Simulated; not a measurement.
**Question.** W (bcc (W type), Im-3m) is relaxed with DFT-PBE+D3(BJ) with PAW potentials. What lattice parameters of the conventional cell result?

**Answer.** a = 3.159 Å.

Measured, for comparison: a (Å) 3.160 [static lattice; 0 K; as given in Daniel Mejia-Rodriguez, S. B. Trickey, Physical review. B. (2018), arXiv:1807.09216] against 3.159. The calculation is for a static lattice.

The cell was relaxed with PBE+D3(BJ) under the symmetry of its start. No spin polarisation was allowed. The pairwise dispersion correction was not fitted to metals. Scalar-relativistic: spin–orbit coupling is off unless named, which matters more the heavier the elements.

Potentials: the later of the program's two PAW sets.
